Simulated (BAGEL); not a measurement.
# CS2 (carbon disulfide), step by step

Wanted: a single-point energy (HF/6-31G*), then a single-point energy (NEVPT2(2,2)/6-31G*), then a single-point energy (CASPT2(2,2)/6-31G*) of CS2 (carbon disulfide). 

The calculation is run with BAGEL 1.2.2.

**Experimental background.**

Electron diffraction from laser-aligned molecules in a helium-seeded jet, at a rotational temperature near 30 K, gives a C–S distance of $1.53 \pm 0.03$ Å and an S–S distance of $3.11 \pm 0.03$ Å, consistent with the electronic ground state [1]. Twice the first equals the second within the errors, as a linear molecule requires.

Infrared spectroscopy places the antisymmetric stretch of $^{13}\mathrm{CS_2}$, formed in an irradiated ice of $^{13}\mathrm{C}^{18}\mathrm{O}$ and $\mathrm{CS_2}$ at 7 K, at $1468\ \mathrm{cm^{-1}}$ [2]. The heavier carbon alone lowers this mode by roughly $50\ \mathrm{cm^{-1}}$.

Ultraviolet absorption of jet-cooled vapour, quoted from earlier work, gives $392\ \mathrm{cm^{-1}}$ for the symmetric stretch and $426\ \mathrm{cm^{-1}}$ for the bend of the bent excited state $^1B_2(^1\Sigma_u^+)$ [3]. Quantum beats in time-resolved photoelectron imaging give level spacings of $386 \pm 17$ and $424 \pm 17\ \mathrm{cm^{-1}}$ for the same modes [3], in agreement with absorption. An earlier two-photon study put the antisymmetric stretch of this state at $1567\ \mathrm{cm^{-1}}$ [3]. This value needs caution: the same band was not observed in one-photon absorption, and it exceeds the ground-state value although excitation weakens the bonds.

Hard X-ray photoelectron spectroscopy of the gas reaches states with two 1s holes on one atom and an electron promoted to an empty orbital. Relative to the neutral ground state, a peak at about $639.0 \pm 0.7$ eV is essentially C $1s^{-2}(7\sigma_g^*)$, and one at about $5148.0 \pm 0.7$ eV is assigned to S $1s^{-2}(5\pi^*)$, though it may comprise two states [4]. For the sulphur state, relativity raises the energy by far more than the quoted uncertainty.

Sources

[1] "Imaging of Alignment, Deformation and Dissociation of CS2 Molecules using Ultrafast Electron Diffraction" (2014, arXiv:1410.6429)
[2] "Ice origins of OCS and chemistry of CS2-bearing ice mantles" (2024, arXiv:2410.07736)
[3] "Excited-State Dynamics of CS2 Studied by Photoelectron Imaging with a Time Resolution of 22 fs" (2011, doi:10.1002/asia.201100458)
[4] "Cationic double K-hole pre-edge states of CS2 and SF6" (2017, doi:10.1038/s41598-017-13607-6)

The runs below aren't set against these values.

**1. The molecule**

CS2: 3 atoms, total charge 0, spin state singlet. SMILES: `S=C=S`. One bond was lengthened or shortened from a relaxed shape.

Bond lengths: S1–C2 1.548 Å, C2–S3 1.781 Å. Angles: S1–C2–S3 180.0°.

**2. A single-point energy at HF/6-31G(d) (density fitting with svp-jkfit, spherical functions) (run 1)**

Contents of calc.json:

```json
{ "bagel" : [

{
  "title" : "molecule",
  "basis" : "6-31gs.json",
  "df_basis" : "svp-jkfit",
  "angstrom" : true,
  "geometry" : [
    { "atom" : "S", "xyz" : [    1.560553,   -0.179400,    0.838467 ] },
    { "atom" : "C", "xyz" : [    0.203553,   -0.023400,    0.109367 ] },
    { "atom" : "S", "xyz" : [   -1.357000,    0.156000,   -0.729100 ] }
  ]
},
{ "title" : "hf" },
{ "title" : "print", "file" : "orbitals.molden", "orbitals" : true }

]}
```

The basis set 6-31G* is read from a file made from the Basis Set Exchange's data (not shown).

Launch:

```bash
$ BAGEL_NUM_THREADS=1 BAGEL calc.json > calc.out
```

Output:

```text
* using 1 threads per process

  ===============================================================
  ===============================================================

  *** Geometry ***

  { "atom" : "S", "xyz" : [      2.949018,     -0.339017,      1.584473 ] },
  { "atom" : "C", "xyz" : [      0.384659,     -0.044220,      0.206674 ] },
  { "atom" : "S", "xyz" : [     -2.564358,      0.294797,     -1.377799 ] },

  Number of auxiliary basis functions:      331

  Since a DF basis is specified, we compute 2- and 3-index integrals:
    o Being stored without compression. Storage requirement is 0.007 GB

  Number of basis functions:       50
  Number of electrons      :       38

    * METHOD: MOLECULE                             0.12

  *** RHF ***

  === Nuclear Repulsion ===
   102.0345406380

      * DIIS with orbital gradients will be used.

  === RHF iteration (6-31gs.json) ===
      0       -832.80435267          0.01169803           0.03
      1       -832.82430524          0.00905942           0.02
      2       -832.84425834          0.00209569           0.02
      3       -832.84576622          0.00042013           0.02
      4       -832.84583776          0.00016721           0.02
      5       -832.84586060          0.00007318           0.02
      6       -832.84586468          0.00001245           0.02
      7       -832.84586485          0.00000392           0.02
      8       -832.84586486          0.00000202           0.02
      9       -832.84586486          0.00000095           0.02
     10       -832.84586486          0.00000039           0.02
     11       -832.84586486          0.00000014           0.02
     12       -832.84586486          0.00000002           0.02
     13       -832.84586486          0.00000001           0.02
    * SCF iteration converged.

    * Permanent dipole moment:
           (   -0.698435,     0.080292,    -0.375261) a.u.

    * METHOD: HF                                   0.41

    * METHOD: PRINT                                0.01

  ===============================================================
```

It took 0.73 s on 1 thread of Intel Xeon Platinum 8259CL at 2.50GHz (Skylake/Cascade Lake), shared host.

**3. The energy at NEVPT2(2,2)/6-31G(d) (density fitting with svp-jkfit, spherical functions) (run 2)**

Contents of nevpt2.json:

```json
{ "bagel" : [

{
  "title" : "molecule",
  "basis" : "6-31gs.json",
  "df_basis" : "svp-jkfit",
  "angstrom" : true,
  "geometry" : [
    { "atom" : "S", "xyz" : [       1.560553,      -0.179400,       0.838467 ] },
    { "atom" : "C", "xyz" : [       0.203553,      -0.023400,       0.109367 ] },
    { "atom" : "S", "xyz" : [      -1.357000,       0.156000,      -0.729100 ] }
  ]
},

{
  "title" : "hf"
},

{
  "title" : "casscf",
  "nstate" : 1,
  "nact" : 2,
  "nclosed" : 18,
  "active" : [13, 22],
  "maxiter" : 200,
  "natocc" : true
},

{
  "title" : "nevpt2",
  "nstate" : 1,
  "nact" : 2,
  "nclosed" : 18,
  "active" : [13, 22],
  "maxiter" : 200,
  "natocc" : true,
  "ncore" : 11
},

{
  "title" : "print",
  "file" : "orbitals.molden",
  "orbitals" : true
}

]}
```

The basis set 6-31G* is read from a file made from the Basis Set Exchange's data (not shown).

Launch:

```bash
$ BAGEL_NUM_THREADS=1 BAGEL nevpt2.json > nevpt2.out
```

Output:

```text
* using 1 threads per process

  ===============================================================
  ===============================================================

  *** Geometry ***

  { "atom" : "S", "xyz" : [      2.949018,     -0.339017,      1.584473 ] },
  { "atom" : "C", "xyz" : [      0.384659,     -0.044220,      0.206674 ] },
  { "atom" : "S", "xyz" : [     -2.564358,      0.294797,     -1.377799 ] },

  Number of auxiliary basis functions:      331

[... 21 lines left out ...]
    * SCF iteration converged.
[... 1 line left out ...]
    * Permanent dipole moment:
[... 27 lines left out ...]
    * Second-order optimization converged. *
[... 9 lines left out ...]
     * ci vector, state   0, <S^2> = 0.0000
[... 3 lines left out ...]
    * METHOD: CASSCF                               2.08

    * freezing 11 orbitals

  === DF-NEVPT2 calculation ===

    * 3-index integral transformation done
    * assembly done

      NEVPT2 correlation energy:   -0.3610981074      0.03

          (+0)     -0.2649428498
          (+0)'    -0.0412326070
          (+1)     -0.0097115809
          (+1)'    -0.0000000000
          (+2)     -0.0010559524
          (-1)     -0.0376750044
          (-1)'     0.0000000000
          (-2)     -0.0064801130

      NEVPT2 total energy:       -833.2211052822

    * METHOD: NEVPT2                               0.08

    * METHOD: PRINT                                0.01

  ===============================================================
```

Run time: 2.9 s. Hardware: 1 thread of Intel Xeon Platinum 8259CL at 2.50GHz (Skylake/Cascade Lake), shared host.

**4. A single-point energy at CASPT2(2,2)/6-31G(d) (density fitting with svp-jkfit, spherical functions) (run 3)**

Contents of calc.json:

```json
{ "bagel": [

{
  "title": "molecule",
  "basis": "6-31gs.json",
  "df_basis": "svp-jkfit",
  "angstrom": true,
  "geometry": [
    { "atom": "S", "xyz": [       1.560553,      -0.179400,       0.838467 ] },
    { "atom": "C", "xyz": [       0.203553,      -0.023400,       0.109367 ] },
    { "atom": "S", "xyz": [      -1.357000,       0.156000,      -0.729100 ] }
  ]
},

{
  "title": "hf"
},

{
  "title": "casscf",
  "nstate": 1,
  "nact": 2,
  "nclosed": 18,
  "active": [13, 22],
  "maxiter": 200,
  "natocc": true
},

{
  "title": "print",
  "file": "orbitals.molden",
  "orbitals": true
},

{
  "title": "smith",
  "method": "caspt2",
  "ms": true,
  "xms": true,
  "sssr": true,
  "shift": 0.2,
  "shift_imag": true,
  "ncore": 11
}

]}
```

The basis set 6-31G* is read from a file made from the Basis Set Exchange's data (not shown).

Launch:

```bash
$ BAGEL_NUM_THREADS=1 BAGEL calc.json > calc.out
```

Output:

```text
* using 1 threads per process

  ===============================================================
  ===============================================================

  *** Geometry ***

  { "atom" : "S", "xyz" : [      2.949018,     -0.339017,      1.584473 ] },
  { "atom" : "C", "xyz" : [      0.384659,     -0.044220,      0.206674 ] },
  { "atom" : "S", "xyz" : [     -2.564358,      0.294797,     -1.377799 ] },

  Number of auxiliary basis functions:      331

[... 23 lines left out ...]
    * Permanent dipole moment:
[... 37 lines left out ...]
     * ci vector, state   0, <S^2> = 0.0000
[... 21 lines left out ...]
       #      aibj      arbs      arbi      airj      risj      airs      arst      rist         Etot      error   time
[... 10 lines left out ...]
      ------------------------------------------------------------------------------------------------------------------

    * CASPT2 energy : state  0     -833.2248560989
        w/o shift correction       -833.2204317082
        reference weight              0.8464743075

    * METHOD: SMITH                                0.19

  ===============================================================
```

Run time: 3.3 s. Hardware: 1 thread of Intel Xeon Platinum 8259CL at 2.50GHz (Skylake/Cascade Lake), shared host.

**5. What came out**

```
                               quantity          value
         run 1, HF/6-31G*: total energy  -832.84586 Eh
        run 1, HF/6-31G*: dipole moment         2.03 D
          run 1, HF/6-31G*: HOMO energy      -10.01 eV
          run 1, HF/6-31G*: LUMO energy        0.90 eV
        run 1, HF/6-31G*: HOMO–LUMO gap       10.91 eV
run 2, NEVPT2(2,2)/6-31G*: total energy  -833.22111 Eh
run 3, CASPT2(2,2)/6-31G*: total energy  -833.22486 Eh
```
